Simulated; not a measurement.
# O₂+ (quartet): from Hartree-Fock to the top rungs at distance O1–O2 = 4.479 Å, 6-31G

Aim: climb from Hartree-Fock through coupled cluster and multireference methods for O₂+ (quartet) at one geometry and basis, and see what each rung misses.

Computed with an electronic-structure code, Gaussian basis. Level: 6-31G, core rule «outside noble gas», up to 2 orbitals frozen.

The runs, in order: UHF; CCSD(T) on ROHF; CCSD(T) on UHF; BCCD(T) on ROHF; CISD as a restricted active space (open shells left free, so some higher excitations enter); CCSDT(Q) on ROHF; CCSDT(Q) on UHF; CISDTQ; CASSCF and MRCISD+Q, 5 electrons in 5 orbitals; CASSCF and NEVPT2, 5 electrons in 5 orbitals; CASSCF and MRCISD+Q, 11 electrons in 8 orbitals; CASSCF and NEVPT2, 11 electrons in 8 orbitals; Full CI.

25 further runs of the same task are left out: 1 for a known fault of the program, 20 that didn't finish, 4 set aside as unsound or not needed. Runs told in other sessions of the task aren't counted.

### Step 1. What is computed

The geometry derives from a PBE0/def2-TZVP stationary point (not a proven minimum). One bond is set to the value named and the two fragments are kept rigid.

2 atoms, charge 1, spin multiplicity 4.

Atoms are counted from 1 here; the program's logs count them from 0.

No contacts short enough for the rule that draws bonds.

In the tables R marks a restricted open-shell determinant and U an unrestricted one; 'pair' is the active space of 5 electrons in 5 orbitals; 'valence' is the active space of 11 electrons in 8 orbitals; energies count from the table's Hartree-Fock row.

### Step 2. UHF

Contents of in.yaml:

```yaml
crystal:
  periodic: [false, false, false]
  atoms:
    - {symbol: O, position_ang: [0.000000, 0.000000, 0.000000]}
    - {symbol: O, position_ang: [0.000000, 0.000000, 4.479000]}
basis:
  gaussian: {orbitals: 6-31G}
total_charge: 1
magnetization: {spin_polarized: true, initial_magnetization: 3}
hamiltonian: {xc: hf}
output: {orbitals: {seedname: orbitals}}
```

Started as:

```bash
dft run in.yaml --threads 1 --pin off --events-out ev --progress --plain --max-ram 2393MiB
```

Log:

```text
Functional definition: HF
  name "HF"
  cite "Fock, Z. Phys. 61, 126 (1930) doi:10.1007/BF01340294"
  parent pbe
  exchange = exact_x
  correlation = 0
150 factors; integrals over basis functions are off by at most 1.0e-4 eV
mean field evaluation 1: about -4051.5649 eV, gradient 5.8e0 eV
mean field evaluation 2: about -4051.5868 eV, gradient 5.8e0 eV
mean field evaluation 4: about -4051.8239 eV, gradient 3.2e-1 eV
mean field evaluation 8: about -4051.8230 eV, gradient 1.7e-3 eV
mean field evaluation 16: about -4052.4329 eV, gradient 2.9e0 eV
mean field evaluation 32: about -4055.2156 eV, gradient 3.4e-3 eV
mean field evaluation 64: about -4056.6231 eV, gradient 6.7e-2 eV
mean field evaluation 96: about -4055.2155 eV, gradient 1.2e-3 eV
mean field evaluation 128: about -4056.3569 eV, gradient 6.6e0 eV
mean field evaluation 160: about -4055.0743 eV, gradient 2.9e0 eV
mean field evaluation 192: about -4056.6577 eV, gradient 1.2e-1 eV
mean field evaluation 224: about -4056.4492 eV, gradient 3.5e0 eV
mean field evaluation 256: about -4056.6103 eV, gradient 1.6e-1 eV
mean field -4056.65885822 eV, -149.0794633376 hartree, gradient 8.7e-7 eV, S^2 4.755083; 11 other end points of the search recorded, 0 dependent functions left out
reference -4056.65885822 eV, -149.0794633376 hartree; 9, 6 occupied and 9, 12 virtual orbitals, 150 factors
Total energy: -4056.65885822 eV, -149.0794633376 hartree
```

Run time: 0.3 s. Hardware: 1 thread of Arm Neoverse V2, shared host.

From the report: ⟨S²⟩ of the determinant 4.755 (pure quartet: 3.75). The determinant of HF (⟨S²⟩ 4.76) is far from a pure spin state, so its energy mixes those of several spin states; that is harmless only where they are near-degenerate.

### Step 3. CCSD(T) on ROHF

Contents of in.yaml:

```yaml
crystal:
  periodic: [false, false, false]
  atoms:
    - {symbol: O, position_ang: [0.000000, 0.000000, 0.000000]}
    - {symbol: O, position_ang: [0.000000, 0.000000, 4.479000]}
basis:
  gaussian: {orbitals: 6-31G}
total_charge: 1
magnetization: {spin_polarized: false, initial_magnetization: 3}
correlation: {method: ccsd_t, electrons: outside_noble_gas}
```

Launched as before.

Log, cut to the lines that bear on the results:

```text
Functional definition: HF
  name "HF"
  cite "Fock, Z. Phys. 61, 126 (1930) doi:10.1007/BF01340294"
  parent pbe
[...]
150 factors; integrals over basis functions are off by at most 1.0e-4 eV
[...]
mean field -4054.32453109 eV, -148.9936783975 hartree, gradient 2.4e-6 eV, S^2 3.750000; 37 other end points of the search recorded, 0 dependent functions left out
[...]
determinant -4054.32453109 eV, -148.9936783975 hartree, with singles and doubles -4057.68859341 eV, -149.1173054077 hartree
determinant -4054.22276250 eV, -148.9899384711 hartree, with singles and doubles -4057.60778120 eV, -149.1143356137 hartree
determinant -4052.67860546 eV, -148.9331917464 hartree, with singles and doubles -4055.79903726 eV, -149.0478655000 hartree
determinant -4052.67513395 eV, -148.9330641709 hartree, with singles and doubles -4055.89423420 eV, -149.0513639230 hartree
[...]
determinant -4051.71295079 eV, -148.8977045920 hartree, with singles and doubles -4055.67911308 eV, -149.0434583677 hartree
determinant -4054.32453109 eV, -148.9936783975 hartree, with singles and doubles -4057.69378062 eV, -149.1174960342 hartree
determinant -4054.22276250 eV, -148.9899384711 hartree, with singles and doubles -4057.61635406 eV, -149.1146506607 hartree
[...]
unrestricted determinant -4056.65885822 eV, -149.0794633376 hartree, S^2 4.7551
2 core orbitals not correlated: weight in the atoms' cores, before any rotation towards them, 1.000 or more for the frozen orbitals, at most 0.000 for the correlated occupied ones
reference -4054.32453109 eV, -148.9936783975 hartree; 7, 4 occupied and 9, 12 virtual orbitals, 150 factors
second order -2.41415373 eV of doubles, -0.08574834 eV of singles
cycle   1  -3.36924589 eV  change    3.6e-6 eV  update   2.0e-6
perturbative correction -0.14681907 eV, -0.0053955013 hartree
WARN: in the space of 9 natural orbitals, full CI finds another state of this spin 2.233 eV below this run's state, or below the method's energy where it doesn't find this run's state
Total energy: -4057.84059605 eV, -149.1228914015 hartree
```

It took 2.1 s on 1 thread of Arm Neoverse V2, shared host.

From the report: correlation -3.5161 eV; T1 0.010; largest double amplitude 0.34. The report marks this result as in doubt.

### Step 4. CCSD(T) on UHF

Changes to in.yaml since step 3:

```diff
@@ -8,3 +8,3 @@
 total_charge: 1
-magnetization: {spin_polarized: false, initial_magnetization: 3}
+magnetization: {spin_polarized: true, initial_magnetization: 3}
 correlation: {method: ccsd_t, electrons: outside_noble_gas}
```

Launched as before.

Log, cut to the lines that bear on the results:

```text
Functional definition: HF
  name "HF"
  cite "Fock, Z. Phys. 61, 126 (1930) doi:10.1007/BF01340294"
  parent pbe
[...]
150 factors; integrals over basis functions are off by at most 1.0e-4 eV
[...]
mean field -4056.65885822 eV, -149.0794633376 hartree, gradient 8.7e-7 eV, S^2 4.755083; 38 other end points of the search recorded, 0 dependent functions left out
determinant -4056.65885822 eV, -149.0794633376 hartree, with singles and doubles -4059.83942366 eV, -149.1963469615 hartree
determinant -4056.60623554 eV, -149.0775294895 hartree, with singles and doubles -4059.76497595 eV, -149.1936110587 hartree
determinant -4056.60606592 eV, -149.0775232563 hartree, with singles and doubles -4059.77127552 eV, -149.1938425637 hartree
determinant -4056.60605409 eV, -149.0775228216 hartree, with singles and doubles -4059.75942587 eV, -149.1934070971 hartree
[...]
determinant -4056.60596835 eV, -149.0775196706 hartree, with singles and doubles -4059.77875520 eV, -149.1941174366 hartree
determinant -4056.60595351 eV, -149.0775191252 hartree, with singles and doubles -4059.77875005 eV, -149.1941172476 hartree
determinant -4056.60594280 eV, -149.0775187315 hartree, with singles and doubles -4059.77877645 eV, -149.1941182175 hartree
2 core orbitals not correlated: weight in the atoms' cores, before any rotation towards them, 1.000 or more for the frozen orbitals, at most 0.000 for the correlated occupied ones
reference -4056.65885822 eV, -149.0794633376 hartree; 7, 4 occupied and 9, 12 virtual orbitals, 150 factors
second order -2.01939942 eV of doubles, -0.00000000 eV of singles
cycle   1  -3.17533404 eV  change    1.5e-6 eV  update   1.8e-6
[...]
cycle   6  -3.17531376 eV  change    2.2e-6 eV  update   6.6e-7
perturbative correction -0.30332745 eV, -0.0111470783 hartree
WARN: these amplitudes may be one of several solutions (largest doubles amplitude 0.69, level shift 0.00 eV)
Total energy: -4060.13749944 eV, -149.2073010443 hartree
```

It took 2.1 s on 1 thread of Arm Neoverse V2, shared host.

From the report: ⟨S²⟩ of the determinant 4.755 (pure quartet: 3.75); correlation -3.4786 eV; T1 0.004; largest double amplitude 0.69. The determinant of CCSD(T) (⟨S²⟩ 4.76) is far from a pure spin state, so its energy mixes those of several spin states; high orders of coupled cluster remove much of that, low ones don't. The report flags that the cluster equations may have other roots.

### Step 5. BCCD(T) on ROHF

Changes to in.yaml since step 4:

```diff
@@ -8,3 +8,3 @@
 total_charge: 1
-magnetization: {spin_polarized: true, initial_magnetization: 3}
-correlation: {method: ccsd_t, electrons: outside_noble_gas}
+magnetization: {spin_polarized: false, initial_magnetization: 3}
+correlation: {method: bccd_t, electrons: outside_noble_gas}
```

Launched as before.

Log, cut to the lines that bear on the results:

```text
Functional definition: HF
  name "HF"
  cite "Fock, Z. Phys. 61, 126 (1930) doi:10.1007/BF01340294"
  parent pbe
[...]
150 factors; integrals over basis functions are off by at most 1.0e-4 eV
[...]
mean field -4054.32453109 eV, -148.9936783975 hartree, gradient 2.4e-6 eV, S^2 3.750000; 37 other end points of the search recorded, 0 dependent functions left out
[...]
determinant -4054.32453109 eV, -148.9936783975 hartree, with singles and doubles -4057.68859341 eV, -149.1173054077 hartree
determinant -4054.22276250 eV, -148.9899384711 hartree, with singles and doubles -4057.60778120 eV, -149.1143356137 hartree
determinant -4052.67860546 eV, -148.9331917464 hartree, with singles and doubles -4055.79903726 eV, -149.0478655000 hartree
determinant -4052.67513395 eV, -148.9330641709 hartree, with singles and doubles -4055.89423420 eV, -149.0513639230 hartree
[...]
determinant -4054.32453109 eV, -148.9936783975 hartree, with singles and doubles -4057.69378062 eV, -149.1174960342 hartree
determinant -4054.22276250 eV, -148.9899384711 hartree, with singles and doubles -4057.61635406 eV, -149.1146506607 hartree
[...]
unrestricted determinant -4056.65885822 eV, -149.0794633376 hartree, S^2 4.7551
2 core orbitals not correlated: weight in the atoms' cores, before any rotation towards them, 1.000 or more for the frozen orbitals, at most 0.000 for the correlated occupied ones
reference -4054.32453109 eV, -148.9936783975 hartree; 7, 4 occupied and 9, 12 virtual orbitals, 150 factors
second order -2.41415373 eV of doubles, -0.08574834 eV of singles
cycle   1  -3.36915117 eV  change    9.8e-5 eV  update   2.0e-3
[...]
cycle  10  -3.36818481 eV  change   -5.7e-7 eV  update   1.3e-6
perturbative correction -0.14839993 eV, -0.0054535969 hartree
WARN: in the space of 9 natural orbitals, full CI finds another state of this spin 2.233 eV below this run's state, or below the method's energy where it doesn't find this run's state
Total energy: -4057.84111583 eV, -149.1229105032 hartree
```

It took 2.2 s on 1 thread of Arm Neoverse V2, shared host.

From the report: correlation -3.5166 eV; largest double amplitude 0.34. The report marks this result as in doubt.

### Step 6. CISD as a restricted active space (open shells left free, so some higher excitations enter)

Changes to in.yaml since step 5:

```diff
@@ -9,2 +9,2 @@
 magnetization: {spin_polarized: false, initial_magnetization: 3}
-correlation: {method: bccd_t, electrons: outside_noble_gas}
+correlation: {active_space: {ras: {orbitals: [4, 3, 9], electrons: 11, max_holes: 2, max_particles: 2}, fixed_orbitals: true}}
```

The command is unchanged.

Log, cut to the lines that bear on the results:

```text
Functional definition: HF
  name "HF"
  cite "Fock, Z. Phys. 61, 126 (1930) doi:10.1007/BF01340294"
  parent pbe
[...]
150 factors; integrals over basis functions are off by at most 1.0e-4 eV
[...]
mean field -4054.32453109 eV, -148.9936783975 hartree, gradient 2.4e-6 eV, S^2 3.750000; 31 other end points of the search recorded, 0 dependent functions left out
reference -4054.32453109 eV, -148.9936783975 hartree; 9, 6 occupied and 9, 12 virtual orbitals, 150 factors
state -4058.42696697 eV, -149.1444401356 hartree
Total energy: -4058.42696697 eV, -149.1444401356 hartree
```

Wall time 1.3 s (1 thread of Arm Neoverse V2, shared host).

From the report: 4,252 determinants.

### Step 7. CCSDT(Q) on ROHF

Changes to in.yaml since step 6:

```diff
@@ -9,2 +9,2 @@
 magnetization: {spin_polarized: false, initial_magnetization: 3}
-correlation: {active_space: {ras: {orbitals: [4, 3, 9], electrons: 11, max_holes: 2, max_particles: 2}, fixed_orbitals: true}}
+correlation: {method: ccsdt_q, electrons: outside_noble_gas}
```

The command is unchanged.

Log, cut to the lines that bear on the results:

```text
Functional definition: HF
  name "HF"
  cite "Fock, Z. Phys. 61, 126 (1930) doi:10.1007/BF01340294"
  parent pbe
[...]
231 factors; integrals over basis functions are off by at most 3.0e-8 eV
[...]
mean field -4054.32455453 eV, -148.9936792590 hartree, gradient 2.4e-6 eV, S^2 3.750000; 39 other end points of the search recorded, 0 dependent functions left out
[...]
determinant -4054.32455453 eV, -148.9936792590 hartree, with singles and doubles -4057.68867207 eV, -149.1173082983 hartree
determinant -4054.22278584 eV, -148.9899393289 hartree, with singles and doubles -4057.60785464 eV, -149.1143383125 hartree
determinant -4052.67862408 eV, -148.9331924307 hartree, with singles and doubles -4055.79911772 eV, -149.0478684568 hartree
determinant -4052.67515276 eV, -148.9330648622 hartree, with singles and doubles -4055.89435447 eV, -149.0513683428 hartree
determinant -4052.67162632 eV, -148.9329352679 hartree, with singles and doubles -4055.95556244 eV, -149.0536176943 hartree
[...]
determinant -4054.32455453 eV, -148.9936792590 hartree, with singles and doubles -4057.69385746 eV, -149.1174988579 hartree
determinant -4054.22278584 eV, -148.9899393289 hartree, with singles and doubles -4057.61643508 eV, -149.1146536380 hartree
unrestricted determinant -4056.65888108 eV, -149.0794641776 hartree, S^2 4.7551
2 core orbitals not correlated: weight in the atoms' cores, before any rotation towards them, 1.000 or more for the frozen orbitals, at most 0.000 for the correlated occupied ones
reference -4054.32455453 eV, -148.9936792590 hartree; 7, 4 occupied and 9, 12 virtual orbitals, 231 factors
second order -2.41422071 eV of doubles, -0.08574665 eV of singles
cycle   1  -2.92757926 eV  change   -4.3e-1 eV  update   4.8e-2
[...]
cycle  71  -3.60239041 eV  change   -8.3e-9 eV  update   1.3e-6
perturbative correction -0.00786173 eV, -0.0002889133 hartree
WARN: these amplitudes may be one of several solutions (largest doubles amplitude 0.98, level shift 0.00 eV)
WARN: in the space of 9 natural orbitals, full CI finds another state of this spin 2.204 eV below this run's state, or below the method's energy where it doesn't find this run's state
Total energy: -4057.93480666 eV, -149.1263535779 hartree
```

Wall time 12 s (1 thread of Arm Neoverse V2, shared host).

From the report: correlation -3.6103 eV; T1 0.010; largest double amplitude 0.98. The report flags that the cluster equations may have other roots.

### Step 8. CCSDT(Q) on UHF

Changes to in.yaml since step 7:

```diff
@@ -8,3 +8,3 @@
 total_charge: 1
-magnetization: {spin_polarized: false, initial_magnetization: 3}
+magnetization: {spin_polarized: true, initial_magnetization: 3}
 correlation: {method: ccsdt_q, electrons: outside_noble_gas}
```

The command is unchanged.

Log, cut to the lines that bear on the results:

```text
Functional definition: HF
  name "HF"
  cite "Fock, Z. Phys. 61, 126 (1930) doi:10.1007/BF01340294"
  parent pbe
[...]
231 factors; integrals over basis functions are off by at most 3.0e-8 eV
[...]
mean field -4056.65888108 eV, -149.0794641776 hartree, gradient 1.5e-6 eV, S^2 4.755083; 47 other end points of the search recorded, 0 dependent functions left out
determinant -4056.65888108 eV, -149.0794641776 hartree, with singles and doubles -4059.83949638 eV, -149.1963496340 hartree
determinant -4056.60622802 eV, -149.0775292132 hartree, with singles and doubles -4059.76726268 eV, -149.1936950944 hartree
determinant -4056.60612087 eV, -149.0775252754 hartree, with singles and doubles -4059.77056490 eV, -149.1938164487 hartree
determinant -4056.60611029 eV, -149.0775248867 hartree, with singles and doubles -4059.76000381 eV, -149.1934283358 hartree
[...]
determinant -4056.60611029 eV, -149.0775248867 hartree, with singles and doubles -4059.77881490 eV, -149.1941196306 hartree
determinant -4056.60598327 eV, -149.0775202187 hartree, with singles and doubles -4059.77883063 eV, -149.1941202087 hartree
determinant -4056.60596832 eV, -149.0775196693 hartree, with singles and doubles -4059.77883459 eV, -149.1941203542 hartree
2 core orbitals not correlated: weight in the atoms' cores, before any rotation towards them, 1.000 or more for the frozen orbitals, at most 0.000 for the correlated occupied ones
reference -4056.65888108 eV, -149.0794641776 hartree; 7, 4 occupied and 9, 12 virtual orbitals, 231 factors
second order -2.01945936 eV of doubles, -0.00000000 eV of singles
cycle   1  -2.32254749 eV  change   -3.0e-1 eV  update   3.9e-2
[...]
cycle 226  -3.51379679 eV  change   -1.9e-9 eV  update   1.2e-6
perturbative correction -0.00939208 eV, -0.0003451526 hartree
WARN: these amplitudes may be one of several solutions (largest doubles amplitude 0.96, level shift 0.00 eV)
Total energy: -4060.18206995 eV, -149.2089389806 hartree
```

Run time: 13 s. Hardware: 1 thread of Arm Neoverse V2, shared host.

From the report: ⟨S²⟩ of the determinant 4.755 (pure quartet: 3.75); correlation -3.5232 eV; T1 0.056; largest double amplitude 0.96. The determinant of CCSDT(Q) (⟨S²⟩ 4.76) is far from a pure spin state, so its energy mixes those of several spin states; high orders of coupled cluster remove much of that, low ones don't. The report flags that the cluster equations may have other roots.

### Step 9. CISDTQ

Contents of in.yaml:

```yaml
crystal:
  periodic: [false, false, false]
  atoms:
    - {symbol: O, position_ang: [0.000000, 0.000000, 0.000000]}
    - {symbol: O, position_ang: [0.000000, 0.000000, 4.479000]}
basis:
  gaussian: {orbitals: 6-31G}
total_charge: 1
magnetization: {spin_polarized: false, initial_magnetization: 3}
correlation: {active_space: {ras: {orbitals: [4, 3, 9], electrons: 11, max_holes: 4, max_particles: 4}, fixed_orbitals: true}}
```

Launched as before.

Log, cut to the lines that bear on the results:

```text
Functional definition: HF
  name "HF"
  cite "Fock, Z. Phys. 61, 126 (1930) doi:10.1007/BF01340294"
  parent pbe
[...]
150 factors; integrals over basis functions are off by at most 1.0e-4 eV
[...]
mean field -4054.32453109 eV, -148.9936783975 hartree, gradient 2.4e-6 eV, S^2 3.750000; 31 other end points of the search recorded, 0 dependent functions left out
reference -4054.32453109 eV, -148.9936783975 hartree; 9, 6 occupied and 9, 12 virtual orbitals, 150 factors
state -4060.14870913 eV, -149.2077129930 hartree
Total energy: -4060.14870913 eV, -149.2077129930 hartree
```

Wall time 29 s (1 thread of Arm Neoverse V2, shared host).

From the report: 395,771 determinants.

### Step 10. CASSCF and MRCISD+Q, 5 electrons in 5 orbitals

Changes to in.yaml since step 9:

```diff
@@ -9,2 +9,2 @@
 magnetization: {spin_polarized: false, initial_magnetization: 3}
-correlation: {active_space: {ras: {orbitals: [4, 3, 9], electrons: 11, max_holes: 4, max_particles: 4}, fixed_orbitals: true}}
+correlation: {method: fic_mrcisd_q, electrons: outside_noble_gas, active_space: {window: {electrons: 5, orbitals: 5}}}
```

The command is unchanged.

Log, cut to the lines that bear on the results:

```text
Functional definition: HF
  name "HF"
  cite "Fock, Z. Phys. 61, 126 (1930) doi:10.1007/BF01340294"
  parent pbe
[...]
150 factors; integrals over basis functions are off by at most 1.0e-4 eV
[...]
mean field -4054.32453109 eV, -148.9936783975 hartree, gradient 2.4e-6 eV, S^2 3.750000; 31 other end points of the search recorded, 0 dependent functions left out
reference -4051.76346053 eV, -148.8995607905 hartree; 9, 6 occupied and 9, 12 virtual orbitals, 150 factors
state -4057.65891340 eV, -149.1162146874 hartree
contracted CI cycle   1: correlation 0.00000000 eV, 0.0000000000 hartree, residual 1.47e1 eV
contracted CI cycle   2: correlation -2.39190630 eV, -0.0879009352 hartree, residual 1.81e0 eV
contracted CI cycle   3: correlation -2.43676528 eV, -0.0895494724 hartree, residual 2.39e-1 eV
contracted CI cycle   4: correlation -2.43772069 eV, -0.0895845830 hartree, residual 3.85e-2 eV
contracted CI cycle   5: correlation -2.43774475 eV, -0.0895854673 hartree, residual 1.83e-2 eV
contracted CI cycle   6: correlation -2.43775079 eV, -0.0895856891 hartree, residual 5.32e-3 eV
contracted CI cycle   7: correlation -2.43775315 eV, -0.0895857758 hartree, residual 5.33e-3 eV
contracted CI cycle   8: correlation -2.43775378 eV, -0.0895857991 hartree, residual 1.45e-3 eV
state -4057.65891340 eV, -149.1162146874 hartree; corrected -4060.16878894 eV, -149.2084509124 hartree
Total energy: -4060.16878894 eV, -149.2084509124 hartree
```

Run time: 1 s. Hardware: 1 thread of Arm Neoverse V2, shared host.

From the report: 9 determinants; active occupations 1.00, 1.00, 1.00, 1.00, 1.00.

(Part 1 of 2 ends here.)
